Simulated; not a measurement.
# H2S with COS: superposition error and deformation

How much of this pair's binding is borrowed basis, and how much do the fragments pay to take the shapes they have in the pair?

Computed with an electronic-structure code, Gaussian basis. Level: PBE0-D4 structures, single points in def2-TZVPPD.

Levels: PBE-D4, revPBE-D4, BLYP-D4, r2SCAN-D4, B97M-V, PBE0-D4, B3LYP-D4, HSE06-D4, wB97X-V, wB97M-V, B2PLYP, Hartree-Fock, MP2, CCSD, CCSD(T).

Correlated methods freeze the cores. B3LYP uses VWN-RPA correlation. B2PLYP carries no dispersion term here.

129 further runs of the same task are left out: 129 set aside as unsound or not needed.

### 1 The system as given

The relaxed pair: 6 atoms, charge 0, spin multiplicity 1.

Atoms are counted from 1 here; the program's logs count them from 0.

Bond lengths: S1–H2 1.341 Å, S1–H3 1.342 Å, O4–C5 1.153 Å, C5–S6 1.556 Å. Angles: H2–S1–H3 92.3°, O4–C5–S6 179.6°.

Coordinates:

```xyz
6
CH2OS2
S    -0.71030   -0.59854   -1.73890
H    -0.36371    0.69615   -1.68360
H     0.56290   -0.98812   -1.90313
O     0.43820    1.37097    1.11783
C     0.19695    0.40765    1.70429
S    -0.12404   -0.88801    2.50362
```

Atoms 1 to 3 are fragment A (H2S), the rest fragment B (COS). From earlier runs, pair energy (eV) and counterpoise interaction (meV):

| method | E(pair) | interaction |
| --- | --- | --- |
| PBE-D4 | -24777.38749 | -64 |
| revPBE-D4 | -24785.56590 | -55 |
| BLYP-D4 | -24789.69791 | -55 |
| r2SCAN-D4 | -24786.83812 | -54 |
| B97M-V | -24783.78931 | -51 |
| PBE0-D4 | -24778.84715 | -61 |
| B3LYP-D4 | -24791.05000 | -60 |
| HSE06-D4 | -24778.30141 | -61 |
| wB97X-V | -24785.33650 | -55 |
| wB97M-V | -24787.67938 | -54 |
| B2PLYP | -24780.90843 | -18 |
| Hartree-Fock | -24736.47645 | 15 |
| MP2 | -24756.65175 | -54 |
| CCSD(T) | -24758.46845 | -45 |

First each fragment is run alone in its own basis, frozen in the shape it has in the pair (a, b).

### 2 PBE-D4/def2-TZVPPD

a/in.yaml

```yaml
crystal:
  periodic: [false, false, false]
  atoms:
    - {symbol: S, position_ang: [-0.710303, -0.598545, -1.738905]}
    - {symbol: H, position_ang: [-0.363706, 0.696149, -1.683598]}
    - {symbol: H, position_ang: [0.562896, -0.988116, -1.903132]}
basis:
  gaussian: {orbitals: "def2-TZVPPD.json"}
hamiltonian: {xc: pbe, dispersion: d4}
```

b/in.yaml

```yaml
crystal:
  periodic: [false, false, false]
  atoms:
    - {symbol: O, position_ang: [0.438202, 1.370971, 1.117833]}
    - {symbol: C, position_ang: [0.196950, 0.407652, 1.704285]}
    - {symbol: S, position_ang: [-0.124038, -0.888012, 2.503617]}
basis:
  gaussian: {orbitals: "def2-TZVPPD.json"}
hamiltonian: {xc: pbe, dispersion: d4}
```

The basis file named in the input lies beside it (Basis Set Exchange, JSON).

Each run has its own folder and the same command.

Command:

```console
$ dft run in.yaml --threads 4 --pin off --events-out ev --progress --plain --max-ram 9574MiB
```

Output in a:

```text
Functional definition: PBE
  name "PBE"
  cite "Perdew, Burke & Ernzerhof, Phys. Rev. Lett. 77, 3865 (1996) doi:10.1103/PhysRevLett.77.3865"
  parent pbe
  parameter kappa = 0.804
  parameter beta = 0.06672455060314922
  exchange = pbe_x(kappa = kappa, mu = beta*pi^2/3)
  correlation = pbe_c(beta = beta)
436 factors; their error is unknown
mean field evaluation 1: about -10862.7896 eV, gradient 1.6e1 eV
mean field evaluation 2: about -10862.7184 eV, gradient 1.9e1 eV
mean field evaluation 4: about -10863.5907 eV, gradient 9.5e-1 eV
mean field evaluation 8: about -10863.5812 eV, gradient 1.6e-3 eV
mean field -10863.58123324 eV, -399.2292467216 hartree, gradient 2.4e-5 eV, S^2 0.000000; 0 other end points of the search recorded, 0 dependent functions left out
reference -10863.58128298 eV, -399.2292485496 hartree; 9, 9 occupied and 76, 76 virtual orbitals, 436 factors
Total energy: -10863.59632016 eV, -399.2298011557 hartree
```

b printed, cut to the lines that bear on the results:

```text
[... 4 set-up lines as earlier in the session ...]
[...]
676 factors; their error is unknown
[...]
mean field -13913.67795814 eV, -511.3182339319 hartree, gradient 4.3e-5 eV, S^2 0.000000; 0 other end points of the search recorded, 0 dependent functions left out
reference -13913.67801055 eV, -511.3182358580 hartree; 15, 15 occupied and 113, 113 virtual orbitals, 676 factors
Total energy: -13913.72525161 eV, -511.3199719349 hartree
```

They took 0.25 s (a), 0.55 s (b) on 4 threads of Arm Neoverse V1, shared host.

### 3 r2SCAN-D4/def2-TZVPPD

The same edit goes into each in.yaml of step 2 (a, b):

```diff
-hamiltonian: {xc: pbe, dispersion: d4}
+hamiltonian: {xc: r2scan, dispersion: d4}
```

Each run has its own folder and the same command.

Command:

```console
$ dft run in.yaml --threads 4 --pin off --events-out ev --progress --plain --max-ram 9574MiB
```

a printed, cut to the lines that bear on the results:

```text
Functional definition: r2SCAN
  name "r2SCAN"
  cite "Furness, Kaplan, Ning, Perdew & Sun, J. Phys. Chem. Lett. 11, 8208 (2020) doi:10.1021/acs.jpclett.0c02405"
  cite "Furness, Kaplan, Ning, Perdew & Sun, J. Phys. Chem. Lett. 11, 9248 (2020) doi:10.1021/acs.jpclett.0c03077"
  parent r2scan
[...]
436 factors; their error is unknown
[...]
mean field -10867.55019300 eV, -399.3751033025 hartree, gradient 7.8e-5 eV, S^2 0.000000; 0 other end points of the search recorded, 0 dependent functions left out
reference -10867.55020977 eV, -399.3751039188 hartree; 9, 9 occupied and 76, 76 virtual orbitals, 436 factors
Total energy: -10867.55355813 eV, -399.3752269689 hartree
```

b printed, cut to the lines that bear on the results:

```text
[... 5 set-up lines as earlier in the session ...]
[...]
676 factors; their error is unknown
[...]
mean field -13919.21878231 eV, -511.5218554645 hartree, gradient 3.4e-5 eV, S^2 0.000000; 0 other end points of the search recorded, 0 dependent functions left out
reference -13919.21879939 eV, -511.5218560923 hartree; 15, 15 occupied and 113, 113 virtual orbitals, 676 factors
Total energy: -13919.22896627 eV, -511.5222297182 hartree
```

They took 0.6 s (a), 1.2 s (b) on 4 threads of Arm Neoverse V1, shared host.

### 4 PBE0-D4/def2-TZVPPD

Each input of step 3 (a, b) changes in the same lines:

```diff
-hamiltonian: {xc: r2scan, dispersion: d4}
+hamiltonian: {xc: pbe0, dispersion: d4}
+output: {orbitals: {seedname: orbitals}}
```

One command serves all of them, each in its own folder.

Command:

```console
$ dft run in.yaml --threads 4 --pin off --events-out ev --progress --plain --max-ram 9574MiB
```

Log of a, cut to the lines that bear on the results:

```text
Functional definition: PBE0
  name "PBE0"
  cite "Adamo & Barone, J. Chem. Phys. 110, 6158 (1999) doi:10.1063/1.478522"
[... 2 set-up lines as earlier in the session ...]
[...]
474 factors; their error is unknown
[...]
mean field -10864.51342324 eV, -399.2635040723 hartree, gradient 9.1e-6 eV, S^2 0.000000; 0 other end points of the search recorded, 0 dependent functions left out
reference -10864.51345834 eV, -399.2635053623 hartree; 9, 9 occupied and 76, 76 virtual orbitals, 474 factors
Total energy: -10864.52563818 eV, -399.2639529630 hartree
```

b printed, cut to the lines that bear on the results:

```text
[... 5 set-up lines as earlier in the session ...]
[...]
714 factors; their error is unknown
[...]
mean field -13914.21942022 eV, -511.3381322963 hartree, gradient 1.9e-5 eV, S^2 0.000000; 0 other end points of the search recorded, 0 dependent functions left out
reference -13914.21945723 eV, -511.3381336565 hartree; 15, 15 occupied and 113, 113 virtual orbitals, 714 factors
Total energy: -13914.25845745 eV, -511.3395668882 hartree
```

They took 0.3 s (a), 0.65 s (b) on 4 threads of Arm Neoverse V1, shared host.

### 5 B3LYP-D4/def2-TZVPPD

Each input of step 4 (a, b) changes in the same lines:

```diff
-hamiltonian: {xc: pbe0, dispersion: d4}
-output: {orbitals: {seedname: orbitals}}
+hamiltonian: {xc: {name: B3LYP}, dispersion: d4}
```

Each run has its own folder and the same command.

Command:

```console
$ dft run in.yaml --threads 4 --pin off --events-out ev --progress --plain --max-ram 9574MiB
```

a printed, cut to the lines that bear on the results:

```text
Functional definition: B3LYP
  name "B3LYP"
  cite "Stephens, Devlin, Chabalowski & Frisch, J. Phys. Chem. 98, 11623 (1994) doi:10.1021/j100096a001"
  cite "Becke, Phys. Rev. A 38, 3098 (1988) doi:10.1103/PhysRevA.38.3098"
  cite "Lee, Yang & Parr, Phys. Rev. B 37, 785 (1988) doi:10.1103/PhysRevB.37.785"
  cite "Vosko, Wilk & Nusair, Can. J. Phys. 58, 1200 (1980) doi:10.1139/p80-159"
[...]
462 factors; their error is unknown
[...]
mean field -10868.98950720 eV, -399.4279971239 hartree, gradient 1.4e-5 eV, S^2 0.000000; 0 other end points of the search recorded, 0 dependent functions left out
reference -10868.98972197 eV, -399.4280050164 hartree; 9, 9 occupied and 76, 76 virtual orbitals, 462 factors
Total energy: -10869.01415781 eV, -399.4289030171 hartree
```

b printed, cut to the lines that bear on the results:

```text
[... 6 set-up lines as earlier in the session ...]
[...]
702 factors; their error is unknown
[...]
mean field -13921.89560074 eV, -511.6202267274 hartree, gradient 2.8e-5 eV, S^2 0.000000; 0 other end points of the search recorded, 0 dependent functions left out
reference -13921.89583337 eV, -511.6202352766 hartree; 15, 15 occupied and 113, 113 virtual orbitals, 702 factors
Total energy: -13921.97376687 eV, -511.6230992797 hartree
```

Times: 0.3 s (a), 0.75 s (b) on 4 threads of Arm Neoverse V1, shared host.

### 6 wB97X-V/def2-TZVPPD

The same edit goes into each in.yaml of step 5 (a, b):

```diff
-hamiltonian: {xc: {name: B3LYP}, dispersion: d4}
+hamiltonian: {xc: {name: wB97X-V}}
```

The same command starts each run, in its folder.

Command:

```console
$ dft run in.yaml --threads 4 --pin off --events-out ev --progress --plain --max-ram 9574MiB
```

a printed, cut to the lines that bear on the results:

```text
Functional definition: wB97X-V
  name "wB97X-V"
  cite "Mardirossian & Head-Gordon, Phys. Chem. Chem. Phys. 16, 9904 (2014) doi:10.1039/C3CP54374A"
  cite "Becke, J. Chem. Phys. 107, 8554 (1997) doi:10.1063/1.475007"
  cite "Vydrov & Van Voorhis, J. Chem. Phys. 133, 244103 (2010) doi:10.1063/1.3521275"
[...]
      + integral(e_c_pw_opposite_spin*poly(b97_u_opposite, cos0, cos1)) + vv10(b, c)
457 factors; their error is unknown
112 factors; integrals over basis functions are off by at most 4.1e-5 eV
[...]
mean field -10866.69277983 eV, -399.3435939498 hartree, gradient 1.5e-5 eV, S^2 0.000000; 0 other end points of the search recorded, 0 dependent functions left out
reference -10866.69277761 eV, -399.3435938684 hartree; 9, 9 occupied and 76, 76 virtual orbitals, 457 factors
Total energy: -10866.69277761 eV, -399.3435938684 hartree
```

b printed, cut to the lines that bear on the results:

```text
[... 5 set-up lines as earlier in the session ...]
[...]
      + integral(e_c_pw_opposite_spin*poly(b97_u_opposite, cos0, cos1)) + vv10(b, c)
697 factors; their error is unknown
158 factors; integrals over basis functions are off by at most 8.3e-5 eV
[...]
mean field -13918.58687315 eV, -511.4986332314 hartree, gradient 7.3e-5 eV, S^2 0.000000; 0 other end points of the search recorded, 0 dependent functions left out
reference -13918.58687080 eV, -511.4986331450 hartree; 15, 15 occupied and 113, 113 virtual orbitals, 697 factors
Total energy: -13918.58687080 eV, -511.4986331450 hartree
```

They took 0.75 s (a), 1.6 s (b) on 4 threads of Arm Neoverse V1, shared host.

### 7 wB97M-V/def2-TZVPPD

The same edit goes into each in.yaml of step 6 (a, b):

```diff
-hamiltonian: {xc: {name: wB97X-V}}
+hamiltonian: {xc: {name: wB97M-V}}
```

One command serves all of them, each in its own folder.

Command:

```console
$ dft run in.yaml --threads 4 --pin off --events-out ev --progress --plain --max-ram 9574MiB
```

a printed, cut to the lines that bear on the results:

```text
Functional definition: wB97M-V
  name "wB97M-V"
  cite "Mardirossian & Head-Gordon, J. Chem. Phys. 144, 214110 (2016) doi:10.1063/1.4952647"
[... 2 set-up lines as earlier in the session ...]
  # Of w^i u^j: cxij and so on, Table III.
[...]
  gx(w, u) = 1 - cx + cx01*u + cx10*w
[...]
      + integral(e_c_pw_mod_opposite_spin*gos(b97_w_opposite, b97_u_opposite)) + vv10(b, c)
436 factors; their error is unknown
112 factors; integrals over basis functions are off by at most 4.1e-5 eV
[...]
mean field -10867.54430472 eV, -399.3748869125 hartree, gradient 1.7e-5 eV, S^2 0.000000; 0 other end points of the search recorded, 0 dependent functions left out
reference -10867.54436380 eV, -399.3748890834 hartree; 9, 9 occupied and 76, 76 virtual orbitals, 436 factors
Total energy: -10867.54436380 eV, -399.3748890834 hartree
```

b printed, cut to the lines that bear on the results:

```text
[... 5 set-up lines as earlier in the session ...]
  # Of w^i u^j: cxij and so on, Table III.
[...]
  gx(w, u) = 1 - cx + cx01*u + cx10*w
[...]
      + integral(e_c_pw_mod_opposite_spin*gos(b97_w_opposite, b97_u_opposite)) + vv10(b, c)
676 factors; their error is unknown
158 factors; integrals over basis functions are off by at most 8.3e-5 eV
[...]
mean field -13920.07821861 eV, -511.5534391660 hartree, gradient 6.4e-5 eV, S^2 0.000000; 0 other end points of the search recorded, 0 dependent functions left out
reference -13920.07828217 eV, -511.5534415019 hartree; 15, 15 occupied and 113, 113 virtual orbitals, 676 factors
Total energy: -13920.07828217 eV, -511.5534415019 hartree
```

Wall times: 0.85 s (a), 1.9 s (b) on 4 threads of Arm Neoverse V1, shared host.

### 8 B2PLYP/def2-TZVPPD

The same edit goes into each in.yaml of step 7 (a, b):

```diff
-hamiltonian: {xc: {name: wB97M-V}}
+hamiltonian: {xc: {name: B2PLYP}}
```

The same command starts each run, in its folder.

Command:

```console
$ dft run in.yaml --threads 4 --pin off --events-out ev --progress --plain --max-ram 9574MiB
```

a printed, cut to the lines that bear on the results:

```text
Functional definition: B2PLYP
  name "B2PLYP"
  cite "Grimme, J. Chem. Phys. 124, 034108 (2006) doi:10.1063/1.2148954"
[... 2 set-up lines as earlier in the session ...]
[...]
470 factors; integrals over basis functions are off by at most 1.1e-3 eV
[...]
mean field -10863.12937202 eV, -399.2126411280 hartree, gradient 4.0e-6 eV, S^2 0.000000; 0 other end points of the search recorded, 0 dependent functions left out
5 core orbitals not correlated: weight in the atoms' cores, before any rotation towards them, 1.000 or more for the frozen orbitals, at most 0.000 for the correlated occupied ones
reference -10863.12950316 eV, -399.2126459474 hartree; 4, 4 occupied and 76, 76 virtual orbitals, 470 factors
second order -6.41034767 eV of doubles, -0.00000000 eV of singles
Total energy: -10864.86029703 eV, -399.2762514489 hartree
```

Output in b, cut to the lines that bear on the results:

```text
[... 5 set-up lines as earlier in the session ...]
[...]
781 factors; integrals over basis functions are off by at most 7.5e-4 eV
[...]
mean field -13911.02196779 eV, -511.2206280868 hartree, gradient 4.8e-6 eV, S^2 0.000000; 0 other end points of the search recorded, 0 dependent functions left out
7 core orbitals not correlated: weight in the atoms' cores, before any rotation towards them, 1.000 or more for the frozen orbitals, at most 0.000 for the correlated occupied ones
reference -13911.02211023 eV, -511.2206333213 hartree; 8, 8 occupied and 113, 113 virtual orbitals, 781 factors
second order -18.52642816 eV of doubles, -0.00000000 eV of singles
Total energy: -13916.02424583 eV, -511.4044584142 hartree
```

Times: 0.4 s (a), 1.1 s (b) on 4 threads of Arm Neoverse V1, shared host.

### 9 BLYP-D4/def2-TZVPPD

Each input of step 8 (a, b) changes in the same lines:

```diff
-hamiltonian: {xc: {name: B2PLYP}}
+hamiltonian: {xc: {name: BLYP}, dispersion: d4}
```

The same command starts each run, in its folder.

Command:

```console
$ dft run in.yaml --threads 4 --pin off --events-out ev --progress --plain --max-ram 9574MiB
```

Output in a, cut to the lines that bear on the results:

```text
Functional definition: BLYP
  name "BLYP"
[... 2 set-up lines as earlier in the session ...]
[...]
436 factors; their error is unknown
[...]
mean field -10868.25270951 eV, -399.4009203084 hartree, gradient 2.8e-5 eV, S^2 0.000000; 0 other end points of the search recorded, 0 dependent functions left out
reference -10868.25299829 eV, -399.4009309208 hartree; 9, 9 occupied and 76, 76 virtual orbitals, 436 factors
Total energy: -10868.28869132 eV, -399.4022426153 hartree
```

Output in b, cut to the lines that bear on the results:

```text
[... 4 set-up lines as earlier in the session ...]
[...]
676 factors; their error is unknown
[...]
mean field -13921.24346729 eV, -511.5962612651 hartree, gradient 1.9e-5 eV, S^2 0.000000; 0 other end points of the search recorded, 0 dependent functions left out
reference -13921.24377889 eV, -511.5962727162 hartree; 15, 15 occupied and 113, 113 virtual orbitals, 676 factors
Total energy: -13921.35243529 eV, -511.6002657653 hartree
```

Wall times: 0.3 s (a), 0.6 s (b) on 4 threads of Arm Neoverse V1, shared host.

### 10 revPBE-D4/def2-TZVPPD

Each input of step 9 (a, b) changes in the same lines:

```diff
-hamiltonian: {xc: {name: BLYP}, dispersion: d4}
+hamiltonian: {xc: {name: revPBE}, dispersion: d4}
```

Each run has its own folder and the same command.

Command:

```console
$ dft run in.yaml --threads 4 --pin off --events-out ev --progress --plain --max-ram 9574MiB
```

Log of a, cut to the lines that bear on the results:

```text
Functional definition: revPBE
  name "revPBE"
  cite "Zhang & Yang, Phys. Rev. Lett. 80, 890 (1998) doi:10.1103/PhysRevLett.80.890"
[... 1 set-up line as earlier in the session ...]
[...]
436 factors; their error is unknown
[...]
mean field -10866.46111465 eV, -399.3350804114 hartree, gradient 3.0e-5 eV, S^2 0.000000; 0 other end points of the search recorded, 0 dependent functions left out
reference -10866.46117762 eV, -399.3350827258 hartree; 9, 9 occupied and 76, 76 virtual orbitals, 436 factors
Total energy: -10866.52146001 eV, -399.3372980625 hartree
```

b printed, cut to the lines that bear on the results:

```text
[... 4 set-up lines as earlier in the session ...]
[...]
676 factors; their error is unknown
[...]
mean field -13918.83223991 eV, -511.5076502935 hartree, gradient 4.9e-5 eV, S^2 0.000000; 0 other end points of the search recorded, 0 dependent functions left out
reference -13918.83230559 eV, -511.5076527070 hartree; 15, 15 occupied and 113, 113 virtual orbitals, 676 factors
Total energy: -13918.98750607 eV, -511.5133562195 hartree
```

They took 0.25 s (a), 0.55 s (b) on 4 threads of Arm Neoverse V1, shared host.

### 11 B97M-V/def2-TZVPPD

The same edit goes into each in.yaml of step 10 (a, b):

```diff
-hamiltonian: {xc: {name: revPBE}, dispersion: d4}
+hamiltonian: {xc: {name: B97M-V}}
```

One command serves all of them, each in its own folder.

Command:

```console
$ dft run in.yaml --threads 4 --pin off --events-out ev --progress --plain --max-ram 9574MiB
```

a printed, cut to the lines that bear on the results:

```text
Functional definition: B97M-V
  name "B97M-V"
  cite "Mardirossian & Head-Gordon, J. Chem. Phys. 142, 074111 (2015) doi:10.1063/1.4907719"
[... 2 set-up lines as earlier in the session ...]
  # Of w^i u^j: cxij and so on, Table III.
[...]
  gx(w, u) = cx00 + cx01*u + cx02*u^2 + (cx10 + cx11*u)*w
[...]
  gos(w, u) = cos00 + cos01*u + cos03*u^3 + cos10*w + cos32*w^3*u^2
[...]
      + integral(e_c_pw_mod_opposite_spin*gos(b97_w_opposite, b97_u_opposite)) + vv10(b, c)
436 factors; their error is unknown
[...]
mean field -10865.58995057 eV, -399.3030657221 hartree, gradient 3.7e-5 eV, S^2 0.000000; 0 other end points of the search recorded, 0 dependent functions left out
reference -10865.59002177 eV, -399.3030683387 hartree; 9, 9 occupied and 76, 76 virtual orbitals, 436 factors
Total energy: -10865.59002177 eV, -399.3030683387 hartree
```

b printed, cut to the lines that bear on the results:

```text
[... 5 set-up lines as earlier in the session ...]
  # Of w^i u^j: cxij and so on, Table III.
[...]
  gx(w, u) = cx00 + cx01*u + cx02*u^2 + (cx10 + cx11*u)*w
[...]
  gos(w, u) = cos00 + cos01*u + cos03*u^3 + cos10*w + cos32*w^3*u^2
[...]
      + integral(e_c_pw_mod_opposite_spin*gos(b97_w_opposite, b97_u_opposite)) + vv10(b, c)
676 factors; their error is unknown
[...]
mean field -13918.14677246 eV, -511.4824598292 hartree, gradient 5.7e-5 eV, S^2 0.000000; 0 other end points of the search recorded, 0 dependent functions left out
reference -13918.14684617 eV, -511.4824625380 hartree; 15, 15 occupied and 113, 113 virtual orbitals, 676 factors
Total energy: -13918.14684617 eV, -511.4824625380 hartree
```

They took 0.8 s (a), 1.6 s (b) on 4 threads of Arm Neoverse V1, shared host.

### 12 HSE06-D4/def2-TZVPPD

The same edit goes into each in.yaml of step 11 (a, b):

```diff
-hamiltonian: {xc: {name: B97M-V}}
+hamiltonian: {xc: hse06, dispersion: d4}
```

Each run has its own folder and the same command.

Command:

```console
$ dft run in.yaml --threads 4 --pin off --events-out ev --progress --plain --max-ram 9574MiB
```

Output in a, cut to the lines that bear on the results:

```text
Functional definition: HSE06
  name "HSE06"
  cite "Heyd, Scuseria & Ernzerhof, J. Chem. Phys. 118, 8207 (2003) doi:10.1063/1.1564060"
  cite "Krukau, Vydrov, Izmaylov & Scuseria, J. Chem. Phys. 125, 224106 (2006) doi:10.1063/1.2404663"
  cite "Heyd & Scuseria, J. Chem. Phys. 120, 7274 (2004) doi:10.1063/1.1668634"
  cite "Ernzerhof & Perdew, J. Chem. Phys. 109, 3313 (1998) doi:10.1063/1.476928"
[...]
474 factors; their error is unknown
41 factors; integrals over basis functions are off by at most 8.6e-5 eV
[...]
mean field -10864.30226314 eV, -399.2557440817 hartree, gradient 1.1e-5 eV, S^2 0.000000; 0 other end points of the search recorded, 0 dependent functions left out
reference -10864.30230952 eV, -399.2557457863 hartree; 9, 9 occupied and 76, 76 virtual orbitals, 474 factors
Total energy: -10864.31343160 eV, -399.2561545151 hartree
```

Output in b, cut to the lines that bear on the results:

```text
[... 6 set-up lines as earlier in the session ...]
[...]
714 factors; their error is unknown
47 factors; integrals over basis functions are off by at most 4.1e-4 eV
[...]
mean field -13913.88889596 eV, -511.3259857540 hartree, gradient 6.0e-5 eV, S^2 0.000000; 0 other end points of the search recorded, 0 dependent functions left out
reference -13913.88894465 eV, -511.3259875431 hartree; 15, 15 occupied and 113, 113 virtual orbitals, 714 factors
Total energy: -13913.92511917 eV, -511.3273169323 hartree
```

Times: 0.35 s (a), 0.75 s (b) on 4 threads of Arm Neoverse V1, shared host.

(Continued in part 2 of 3.)
